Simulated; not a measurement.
**SiSO (singlet): from Hartree-Fock to the top rungs at a displaced geometry (v1), cc-pVDZ**

How much of the correlation energy of SiSO (singlet) does each wave-function method recover here?

The runs use an electronic-structure code, Gaussian basis; cc-pVDZ, core rule «outside noble gas», up to 11 orbitals frozen.

Plan: UHF; CCSD(T) on RHF; BCCD(T) on RHF; CISD; CCSDT(Q) on RHF.

15 further runs of the same task are left out: 6 for a known fault of the program, 2 that didn't finish, 7 set aside as unsound or not needed.

### 1 What is computed

The geometry is a PBE0/def2-TZVP stationary point (not a proven minimum) with its atoms shifted at random (size 0.040 Å).

3 atoms, charge 0, spin multiplicity 1.

Atoms are counted from 1 here; the program's logs count them from 0.

Bond lengths: O1–Si2 1.518 Å, Si2–S3 1.959 Å. Angles: O1–Si2–S3 177.3°.

Geometry (Å):

```
O    -0.0154   -0.0090    1.6646
Si   -0.0163   -0.0252    0.1465
S     0.0317    0.0342   -1.8111
```

In the tables R marks a restricted determinant and U an unrestricted one; energies count from the table's Hartree-Fock row.

### 2 UHF

The input, in.yaml:

```yaml
crystal:
  periodic: [false, false, false]
  atoms:
    - {symbol: O, position_ang: [-0.015433, -0.009008, 1.664640]}
    - {symbol: Si, position_ang: [-0.016266, -0.025151, 0.146487]}
    - {symbol: S, position_ang: [0.031698, 0.034159, -1.811127]}
basis:
  gaussian: {orbitals: cc-pVDZ}
magnetization: {spin_polarized: true, initial_magnetization: 0}
hamiltonian: {xc: hf}
output: {orbitals: {seedname: orbitals}}
```

Launch:

```bash
$ dft run in.yaml --threads 1 --pin off --events-out ev --progress --plain --max-ram 2393MiB
```

Standard output:

```text
Functional definition: HF
  name "HF"
  cite "Fock, Z. Phys. 61, 126 (1930) doi:10.1007/BF01340294"
  parent pbe
  exchange = exact_x
  correlation = 0
506 factors; integrals over basis functions are off by at most 7.4e-4 eV
mean field evaluation 1: about -20713.1952 eV, gradient 2.9e1 eV
mean field evaluation 2: about -20713.2301 eV, gradient 2.9e1 eV
mean field evaluation 4: about -20716.9564 eV, gradient 2.1e0 eV
mean field evaluation 8: about -20717.0009 eV, gradient 9.3e-4 eV
mean field evaluation 16: about -20713.4193 eV, gradient 1.2e0 eV
mean field evaluation 32: about -20717.0009 eV, gradient 3.1e-5 eV
mean field -20717.00092316 eV, -761.3357414386 hartree, gradient 3.1e-5 eV, S^2 0.000000; 1 other end points of the search recorded, 0 dependent functions left out
reference -20717.00092316 eV, -761.3357414386 hartree; 19, 19 occupied and 31, 31 virtual orbitals, 506 factors
Total energy: -20717.00092316 eV, -761.3357414386 hartree
```

It took 2.6 s on 1 thread of AMD EPYC, shared host.

From the report: ⟨S²⟩ of the determinant 0.000 (pure singlet: 0.00).

The unrestricted search falls back on the restricted solution.

### 3 CCSD(T) on RHF

in.yaml, as its differences from that of step 2:

```diff
@@ -8,4 +8,3 @@
   gaussian: {orbitals: cc-pVDZ}
-magnetization: {spin_polarized: true, initial_magnetization: 0}
-hamiltonian: {xc: hf}
-output: {orbitals: {seedname: orbitals}}
+magnetization: {spin_polarized: false}
+correlation: {method: ccsd_t, electrons: outside_noble_gas}
```

The command is unchanged.

Standard output:

```text
Functional definition: HF
  name "HF"
  cite "Fock, Z. Phys. 61, 126 (1930) doi:10.1007/BF01340294"
  parent pbe
  exchange = exact_x
  correlation = 0
506 factors; integrals over basis functions are off by at most 7.4e-4 eV
mean field evaluation 1: about -20712.8555 eV, gradient 4.2e1 eV
mean field evaluation 2: about -20713.0910 eV, gradient 4.2e1 eV
mean field evaluation 4: about -20716.9249 eV, gradient 3.0e0 eV
mean field evaluation 8: about -20716.9997 eV, gradient 3.3e-1 eV
mean field evaluation 16: about -20717.0009 eV, gradient 2.4e-6 eV
mean field -20717.00092316 eV, -761.3357414386 hartree, gradient 2.4e-6 eV, S^2 0.000000; 0 other end points of the search recorded, 0 dependent functions left out
11 core orbitals not correlated: weight in the atoms' cores, before any rotation towards them, 1.000 or more for the frozen orbitals, at most 0.000 for the correlated occupied ones
reference -20717.00092316 eV, -761.3357414386 hartree; 8, 8 occupied and 31, 31 virtual orbitals, 506 factors
second order -11.02101651 eV of doubles, -0.00000000 eV of singles
cycle   1  -10.71075169 eV  change    3.1e-1 eV  update   1.4e-1
cycle   2  -11.12795815 eV  change   -4.2e-1 eV  update   5.9e-2
cycle   3  -11.25934728 eV  change   -1.3e-1 eV  update   2.8e-2
cycle   4  -11.25937876 eV  change   -3.1e-5 eV  update   7.6e-3
cycle   5  -11.25220052 eV  change    7.2e-3 eV  update   2.1e-3
cycle   6  -11.25288415 eV  change   -6.8e-4 eV  update   7.2e-4
cycle   7  -11.25253446 eV  change    3.5e-4 eV  update   1.8e-4
cycle   8  -11.25247226 eV  change    6.2e-5 eV  update   6.9e-5
cycle   9  -11.25249185 eV  change   -2.0e-5 eV  update   2.8e-5
cycle  10  -11.25247778 eV  change    1.4e-5 eV  update   9.6e-6
perturbative correction -0.49066026 eV, -0.0180314320 hartree
Total energy: -20728.74406120 eV, -761.7672938017 hartree
```

Wall time 1.8 s (1 thread of AMD EPYC, shared host).

From the report: correlation -11.7431 eV; T1 0.025; largest double amplitude 0.05.

### 4 BCCD(T) on RHF

in.yaml, as its differences from that of step 3:

```diff
@@ -9,2 +9,2 @@
 magnetization: {spin_polarized: false}
-correlation: {method: ccsd_t, electrons: outside_noble_gas}
+correlation: {method: bccd_t, electrons: outside_noble_gas}
```

The command is unchanged.

Standard output:

```text
Functional definition: HF
  name "HF"
  cite "Fock, Z. Phys. 61, 126 (1930) doi:10.1007/BF01340294"
  parent pbe
  exchange = exact_x
  correlation = 0
506 factors; integrals over basis functions are off by at most 7.4e-4 eV
mean field evaluation 1: about -20712.8555 eV, gradient 4.2e1 eV
mean field evaluation 2: about -20713.0910 eV, gradient 4.2e1 eV
mean field evaluation 4: about -20716.9249 eV, gradient 3.0e0 eV
mean field evaluation 8: about -20716.9997 eV, gradient 3.3e-1 eV
mean field evaluation 16: about -20717.0009 eV, gradient 2.4e-6 eV
mean field -20717.00092316 eV, -761.3357414386 hartree, gradient 2.4e-6 eV, S^2 0.000000; 0 other end points of the search recorded, 0 dependent functions left out
11 core orbitals not correlated: weight in the atoms' cores, before any rotation towards them, 1.000 or more for the frozen orbitals, at most 0.000 for the correlated occupied ones
reference -20717.00092316 eV, -761.3357414386 hartree; 8, 8 occupied and 31, 31 virtual orbitals, 506 factors
second order -11.02101651 eV of doubles, -0.00000000 eV of singles
cycle   1  -10.66382860 eV  change    3.6e-1 eV  update   1.4e-1
cycle   2  -11.08373092 eV  change   -4.2e-1 eV  update   7.2e-2
cycle   3  -11.20145578 eV  change   -1.2e-1 eV  update   3.1e-2
cycle   4  -11.19984012 eV  change    1.6e-3 eV  update   1.2e-2
cycle   5  -11.18725755 eV  change    1.3e-2 eV  update   2.3e-3
cycle   6  -11.18648576 eV  change    7.7e-4 eV  update   9.5e-4
cycle   7  -11.18618437 eV  change    3.0e-4 eV  update   2.7e-4
cycle   8  -11.18605891 eV  change    1.3e-4 eV  update   9.5e-5
cycle   9  -11.18601465 eV  change    4.4e-5 eV  update   3.4e-5
cycle  10  -11.18603379 eV  change   -1.9e-5 eV  update   1.3e-5
perturbative correction -0.56907208 eV, -0.0209130131 hartree
Total energy: -20728.75602902 eV, -761.7677336112 hartree
```

Run time: 3.1 s. Hardware: 1 thread of AMD EPYC, shared host.

From the report: correlation -11.7551 eV; largest double amplitude 0.05.

### 5 CISD

in.yaml, as its differences from that of step 4:

```diff
@@ -8,3 +8,2 @@
   gaussian: {orbitals: cc-pVDZ}
-magnetization: {spin_polarized: false}
-correlation: {method: bccd_t, electrons: outside_noble_gas}
+correlation: {active_space: {ras: {orbitals: [8, 0, 31], electrons: 16, max_holes: 2, max_particles: 2}, fixed_orbitals: true}}
```

Same command.

Standard output:

```text
Functional definition: HF
  name "HF"
  cite "Fock, Z. Phys. 61, 126 (1930) doi:10.1007/BF01340294"
  parent pbe
  exchange = exact_x
  correlation = 0
506 factors; integrals over basis functions are off by at most 7.4e-4 eV
mean field evaluation 1: about -20712.8555 eV, gradient 4.2e1 eV
mean field evaluation 2: about -20713.0910 eV, gradient 4.2e1 eV
mean field evaluation 4: about -20716.9249 eV, gradient 3.0e0 eV
mean field evaluation 8: about -20716.9997 eV, gradient 3.3e-1 eV
mean field evaluation 16: about -20717.0009 eV, gradient 2.4e-6 eV
mean field -20717.00092316 eV, -761.3357414386 hartree, gradient 2.4e-6 eV, S^2 0.000000; 0 other end points of the search recorded, 0 dependent functions left out
reference -20717.00092316 eV, -761.3357414386 hartree; 19, 19 occupied and 31, 31 virtual orbitals, 506 factors
state -20726.95734637 eV, -761.7016332427 hartree
Total energy: -20726.95734637 eV, -761.7016332427 hartree
```

Run time: 4.5 s. Hardware: 1 thread of AMD EPYC, shared host.

From the report: 45,213 determinants.

### 6 CCSDT(Q) on RHF

in.yaml, as its differences from that of step 5:

```diff
@@ -8,2 +8,3 @@
   gaussian: {orbitals: cc-pVDZ}
-correlation: {active_space: {ras: {orbitals: [8, 0, 31], electrons: 16, max_holes: 2, max_particles: 2}, fixed_orbitals: true}}
+magnetization: {spin_polarized: false}
+correlation: {method: ccsdt_q, electrons: outside_noble_gas}
```

The command is unchanged.

Standard output:

```text
Functional definition: HF
  name "HF"
  cite "Fock, Z. Phys. 61, 126 (1930) doi:10.1007/BF01340294"
  parent pbe
  exchange = exact_x
  correlation = 0
901 factors; integrals over basis functions are off by at most 1.6e-7 eV
mean field evaluation 1: about -20712.8516 eV, gradient 4.2e1 eV
mean field evaluation 2: about -20713.0895 eV, gradient 4.2e1 eV
mean field evaluation 4: about -20716.9248 eV, gradient 3.0e0 eV
mean field evaluation 8: about -20716.9999 eV, gradient 3.3e-1 eV
mean field evaluation 16: about -20717.0011 eV, gradient 2.5e-6 eV
mean field -20717.00105942 eV, -761.3357464459 hartree, gradient 2.5e-6 eV, S^2 0.000000; 0 other end points of the search recorded, 0 dependent functions left out
11 core orbitals not correlated: weight in the atoms' cores, before any rotation towards them, 1.000 or more for the frozen orbitals, at most 0.000 for the correlated occupied ones
reference -20717.00105942 eV, -761.3357464459 hartree; 8, 8 occupied and 31, 31 virtual orbitals, 901 factors
second order -11.02103849 eV of doubles, -0.00000000 eV of singles
cycle   1  -10.71076244 eV  change    3.1e-1 eV  update   1.6e-1
cycle   2  -11.33783047 eV  change   -6.3e-1 eV  update   1.2e-1
cycle   3  -11.76854389 eV  change   -4.3e-1 eV  update   4.0e-2
cycle   4  -11.81877408 eV  change   -5.0e-2 eV  update   2.0e-2
cycle   5  -11.77061613 eV  change    4.8e-2 eV  update   7.2e-3
cycle   6  -11.77024278 eV  change    3.7e-4 eV  update   3.0e-3
cycle   7  -11.77263533 eV  change   -2.4e-3 eV  update   1.0e-3
cycle   8  -11.77358699 eV  change   -9.5e-4 eV  update   5.2e-4
cycle   9  -11.77341043 eV  change    1.8e-4 eV  update   2.6e-4
cycle  10  -11.77356723 eV  change   -1.6e-4 eV  update   1.4e-4
cycle  11  -11.77319191 eV  change    3.8e-4 eV  update   6.8e-5
cycle  12  -11.77321496 eV  change   -2.3e-5 eV  update   2.6e-5
cycle  13  -11.77323145 eV  change   -1.6e-5 eV  update   1.2e-5
cycle  14  -11.77324000 eV  change   -8.6e-6 eV  update   4.5e-6
cycle  15  -11.77324296 eV  change   -3.0e-6 eV  update   2.0e-6
cycle  16  -11.77324325 eV  change   -2.9e-7 eV  update   1.2e-6
perturbative correction -0.06732444 eV, -0.0024741274 hartree
Total energy: -20728.84162710 eV, -761.7708792824 hartree
```

Run time: 36 s. Hardware: 1 thread of AMD EPYC, shared host; peak memory 0.28 GiB.

From the report: correlation -11.8406 eV; T1 0.026; largest double amplitude 0.06.

### 7 The ladder

No level here is safe as a reference; RCCSDT(Q) serves as a yardstick only. Rows without a time come out of other runs: HF, MP2 and CCSD of CCSD(T), CCSDT of CCSDT(Q).

| method | energy from the lowest RHF (meV) | from RCCSDT(Q) (meV) | time |
| --- | --- | --- | --- |
| RHF | 0.0 | +11840.7 |  |
| RMP2 | -11021.0 | +819.7 |  |
| CISD | -9956.4 | +1884.3 | 4.5 s |
| RCCSD | -11252.5 | +588.2 |  |
| RCCSD(T) | -11743.1 | +97.6 | 1.8 s |
| BCCD(T) | -11755.1 | +85.6 | 3.1 s |
| RCCSDT | -11773.4 | +67.3 |  |
| RCCSDT(Q) | -11840.7 | 0 | 36 s |

### 8 What came out

| quantity | value |
| --- | --- |
| RCCSDT(Q) below the RHF energy | -11.8407 eV |
| RMP2 from RCCSDT(Q) | +819.7 meV |
| RCCSD from RCCSDT(Q) | +588.2 meV |
| RCCSD(T) from RCCSDT(Q) | +97.6 meV |
| T1 diagnostic | 0.025 |

What this shows: RCCSD(T) lands +97.6 meV from the yardstick (0.8 % of the correlation energy). Warnings: large T1 diagnostic.
